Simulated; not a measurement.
# PNH2 (singlet): correlated methods under varied settings

Aim: run PNH2 (singlet) at one geometry under a spread of methods and options, and see what each costs and gives.

The runs use an electronic-structure code, Gaussian basis; the settings change from run to run.

25 further runs of the same task are left out: 1 for a mislabelled method, 8 that didn't finish, 16 set aside as unsound or not needed.

## 1. The geometry

The geometry is a PBE0/def2-TZVP stationary point (not a proven minimum) of the parent state, kept for this charge and spin.

4 atoms, charge 0, spin multiplicity 1.

Atoms are counted from 1 here; the program's logs count them from 0.

Bond lengths: N1–P2 1.682 Å, N1–H3 1.006 Å, N1–H4 1.006 Å. Angles: P2–N1–H3 122.7°, P2–N1–H4 122.7°, H3–N1–H4 114.7°.

## 2. CCSD(T) on UHF/cc-pVDZ

in.yaml reads:

```yaml
crystal:
  periodic: [false, false, false]
  atoms:
    - {symbol: N, position_ang: [0.000000, 0.000000, 1.085170]}
    - {symbol: P, position_ang: [0.000000, 0.000000, -0.596692]}
    - {symbol: H, position_ang: [0.000000, 0.847233, 1.628141]}
    - {symbol: H, position_ang: [0.000000, -0.847233, 1.628141]}
basis:
  gaussian: {orbitals: cc-pVDZ, point_charges: [{charge: 1.00, position_ang: [3.743, 0.654, -0.114]}]}
magnetization: {spin_polarized: true, initial_magnetization: 0}
correlation: {method: ccsd_t, electrons: valence}
scf: {omitted_lower_state_checks: [cluster_reference]}
```

The run is started by

```
> dft run in.yaml --threads 1 --pin off --events-out ev --progress --plain --max-ram 2393MiB
```

The log of the run (excerpt; [...] marks lines left out):

```text
Functional definition: HF
  name "HF"
  cite "Fock, Z. Phys. 61, 126 (1930) doi:10.1007/BF01340294"
  parent pbe
[...]
414 factors; integrals over basis functions are off by at most 1.4e-3 eV
[...]
mean field -10784.49726649 eV, -396.3229645487 hartree, gradient 2.1e-6 eV, S^2 0.930335; 6 other end points of the search recorded, 0 dependent functions left out
6 core orbitals not correlated: weight in the atoms' cores, before any rotation towards them, 1.000 or more for the frozen orbitals, at most 0.000 for the correlated occupied ones
reference -10784.49726649 eV, -396.3229645487 hartree; 6, 6 occupied and 30, 30 virtual orbitals, 414 factors
second order -6.87873742 eV of doubles, -0.00000000 eV of singles
cycle   1  -7.30148633 eV  change   -4.2e-1 eV  update   8.3e-2
[...]
cycle  18  -7.70515798 eV  change   -6.0e-6 eV  update   1.4e-5
perturbative correction -0.23509983 eV, -0.0086397595 hartree
Total energy: -10792.43752430 eV, -396.6147636413 hartree
Checks for a lower state left out: cluster_reference
```

Wall time 0.81 s (1 thread of Intel Xeon 6975P-C, shared host).

From the report: ⟨S²⟩ of the determinant 0.930 (pure singlet: 0.00); correlation -7.9403 eV; T1 0.061; largest double amplitude 0.06. The determinant is far from a pure spin state, so its energy mixes those of several spin states (harmless only where they are near-degenerate, as at dissociation).

## 3. CCSD(T)/def2-SVP

in.yaml reads:

```yaml
crystal:
  periodic: [false, false, false]
  atoms:
    - {symbol: N, position_ang: [0.000000, 0.000000, 1.085170]}
    - {symbol: P, position_ang: [0.000000, 0.000000, -0.596692]}
    - {symbol: H, position_ang: [0.000000, 0.847233, 1.628141]}
    - {symbol: H, position_ang: [0.000000, -0.847233, 1.628141]}
basis:
  gaussian: {orbitals: def2-SVP}
magnetization: {spin_polarized: false}
hamiltonian: {xc: {name: B3LYP}}
correlation: {method: ccsd_t, electrons: outside_noble_gas}
```

Launched as before.

The log of the run (excerpt; [...] marks lines left out):

```text
Functional definition: B3LYP
  name "B3LYP"
  cite "Stephens, Devlin, Chabalowski & Frisch, J. Phys. Chem. 98, 11623 (1994) doi:10.1021/j100096a001"
  cite "Becke, Phys. Rev. A 38, 3098 (1988) doi:10.1103/PhysRevA.38.3098"
  cite "Lee, Yang & Parr, Phys. Rev. B 37, 785 (1988) doi:10.1103/PhysRevB.37.785"
  cite "Vosko, Wilk & Nusair, Can. J. Phys. 58, 1200 (1980) doi:10.1139/p80-159"
[...]
408 factors; integrals over basis functions are off by at most 1.3e-3 eV
[...]
mean field -10805.95820470 eV, -397.1116394813 hartree, gradient 2.5e-7 eV, S^2 0.000000; 0 other end points of the search recorded, 0 dependent functions left out; unrestricted orbitals would lower it
6 core orbitals not correlated: weight in the atoms' cores, before any rotation towards them, 1.000 or more for the frozen orbitals, at most 0.000 for the correlated occupied ones
reference -10779.21690872 eV, -396.1289149798 hartree; 6, 6 occupied and 30, 30 virtual orbitals, 408 factors
second order -7.77807154 eV of doubles, -0.23383125 eV of singles
cycle   1  -8.03099598 eV  change   -2.9e-2 eV  update   8.9e-2
[...]
cycle  12  -8.38416077 eV  change    2.0e-6 eV  update   2.0e-6
perturbative correction -0.29652274 eV, -0.0108970097 hartree
Total energy: -10787.89759223 eV, -396.4479242147 hartree
```

It took 0.51 s on 1 thread of Intel Xeon 6975P-C, shared host.

From the report: correlation -8.6807 eV; T1 0.009; largest double amplitude 0.09. The orbitals are Kohn-Sham ones, so correlation energy and T1 don't compare with those on Hartree-Fock orbitals.

## 4. CASSCF(2,10)/def2-mTZVP

Changes to in.yaml since step 3:

```diff
@@ -8,5 +8,4 @@
 basis:
-  gaussian: {orbitals: def2-SVP}
-magnetization: {spin_polarized: false}
-hamiltonian: {xc: {name: B3LYP}}
-correlation: {method: ccsd_t, electrons: outside_noble_gas}
+  gaussian: {orbitals: def2-mTZVP}
+correlation: {active_space: {window: {electrons: 2, orbitals: 10}}}
+accuracy: high
```

The command is unchanged.

The log of the run:

```text
Functional definition: HF
  name "HF"
  cite "Fock, Z. Phys. 61, 126 (1930) doi:10.1007/BF01340294"
  parent pbe
  exchange = exact_x
  correlation = 0
837 factors; integrals over basis functions are off by at most 3.7e-9 eV
mean field evaluation 1: about -10783.1096 eV, gradient 2.4e1 eV
mean field evaluation 2: about -10783.1123 eV, gradient 2.4e1 eV
mean field evaluation 4: about -10784.2721 eV, gradient 2.7e0 eV
mean field evaluation 8: about -10784.2940 eV, gradient 3.9e-4 eV
mean field -10784.29400413 eV, -396.3154947949 hartree, gradient 7.9e-8 eV, S^2 0.000000; 0 other end points of the search recorded, 0 dependent functions left out
reference -10784.29400413 eV, -396.3154947949 hartree; 12, 12 occupied and 35, 35 virtual orbitals, 837 factors
state -10785.06529051 eV, -396.3438390464 hartree
the orbitals are reached from a further start. From the first start the search ends at -10785.04971509 eV, -396.3432666604 hartree
Total energy: -10785.06529051 eV, -396.3438390464 hartree
```

It took 19 s on 1 thread of Intel Xeon 6975P-C, shared host.

From the report: 100 determinants; active occupations 1.95, 0.03, 0.01, 0.01, 0.00, 0.00, 0.00, 0.00, 0.00, 0.00.

## 5. CCSDT on UHF/def2-SVP

Changes to in.yaml since step 4:

```diff
@@ -8,4 +8,5 @@
 basis:
-  gaussian: {orbitals: def2-mTZVP}
-correlation: {active_space: {window: {electrons: 2, orbitals: 10}}}
-accuracy: high
+  gaussian: {orbitals: def2-SVP}
+magnetization: {spin_polarized: true, initial_magnetization: 0}
+correlation: {method: ccsdt, electrons: outside_noble_gas}
+output: {forces: true}
```

Launched as before.

The log of the run (excerpt; [...] marks lines left out):

```text
Functional definition: HF
  name "HF"
  cite "Fock, Z. Phys. 61, 126 (1930) doi:10.1007/BF01340294"
  parent pbe
[...]
730 factors; integrals over basis functions are off by at most 1.8e-7 eV
[...]
mean field -10780.11572122 eV, -396.1619457301 hartree, gradient 1.4e-6 eV, S^2 0.877416; 11 other end points of the search recorded, 0 dependent functions left out
determinant -10780.11572122 eV, -396.1619457301 hartree, with singles and doubles -10787.75556306 eV, -396.4427047392 hartree
determinant -10779.98792353 eV, -396.1572492514 hartree, with singles and doubles -10787.49008379 eV, -396.4329485557 hartree
determinant -10780.11572122 eV, -396.1619457301 hartree, with singles and doubles -10787.76382949 eV, -396.4430085248 hartree
determinant -10779.98792353 eV, -396.1572492514 hartree, with singles and doubles -10787.50543080 eV, -396.4335125481 hartree
[...]
reference -10780.11572122 eV, -396.1619457301 hartree; 6, 6 occupied and 30, 30 virtual orbitals, 730 factors
second order -6.83594202 eV of doubles, -0.00000000 eV of singles
cycle   1  -7.25737128 eV  change   -4.2e-1 eV  update   8.9e-2
[...]
cycle  32  -7.93517166 eV  change    5.5e-7 eV  update   1.1e-7
WARN: the results are in doubt because among natural orbitals the method converges to other amplitudes
[...]
Total energy: -10788.05089288 eV, -396.4535579099 hartree
Atom 0 at     0.000000     0.000000     1.085170 Å, force     0.000000     0.000000    -0.023477 eV/Å
Atom 1 at     0.000000     0.000000    -0.596692 Å, force    -0.000000    -0.000000    -0.527564 eV/Å
Atom 2 at     0.000000     0.847233     1.628141 Å, force    -0.000000     0.330873     0.275520 eV/Å
Atom 3 at     0.000000    -0.847233     1.628141 Å, force     0.000000    -0.330873     0.275520 eV/Å
Dipole moment:     0.000000    -0.000000     0.415497 e Å
In doubt: among natural orbitals the method converges to other amplitudes
```

Run time: 1.9 min. Hardware: 1 thread of Intel Xeon 6975P-C, shared host; peak memory 1.3 GiB.

From the report: ⟨S²⟩ of the determinant 0.877 (pure singlet: 0.00); correlation -7.9352 eV; T1 0.028; largest double amplitude 0.41. The determinant is far from a pure spin state, so its energy mixes those of several spin states (harmless only where they are near-degenerate, as at dissociation). Mind the lines of doubt at the end of the log.

## 6. The runs in one table

 † marks a result that the program doubts.

| level | correlated | functions | energy (eV) | time |
| --- | --- | --- | --- | --- |
| CCSD(T) on UHF/cc-pVDZ (beside a point charge) | valence | 42 | -10792.4375 | 0.81 s |
| CCSD(T)/def2-SVP (on B3LYP orbitals) | outside noble gas | 42 | -10787.8976 | 0.51 s |
| CASSCF(2,10)/def2-mTZVP |  | 47 | -10785.0653 | 19 s |
| CCSDT on UHF/def2-SVP † | outside noble gas | 42 | -10788.0509 | 1.9 min |

## 7. Outcome

```
quantity                                         value
    runs                                             4
quickest  CCSD(T)/def2-SVP (on B3LYP orbitals), 0.51 s
 slowest              CCSDT on UHF/def2-SVP †, 1.9 min
```

Total energies in different bases, with other cores or another treatment of relativity can't be set against each other. CCSDT on UHF/def2-SVP † took 218 times as long as CCSD(T)/def2-SVP (on B3LYP orbitals); the jobs differ in more than the method.
